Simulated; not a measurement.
### Question
KF (rock salt, Fm-3m) is relaxed with the unnamed program at the r²SCAN level (PAW). What lattice parameters of the conventional cell result?

### Answer
a = 5.318 Å.

### Question
Is it a metal or does it have a gap at this level?

### Answer
A gap of 6.91 eV, direct.

Measured, for comparison: gap (eV) 10.90 [temperature not stated; as given in David Koller, Peter Blaha, Fabien Tran, Journal of Physics Condensed Matter (2013), arXiv:1304.4470] against 6.91; a (Å) 5.311 [0 K or low temperature; as given in Klaus Doll, Hermann Stoll, Physical review. B, Condensed matter (1997), arXiv:cond-mat/9707218] against 5.318. The calculation is for a static lattice.

Symmetry was held in the r²SCAN relaxation; phonons on a q-mesh show no instability.

Potentials: the later of the program's two PAW sets.
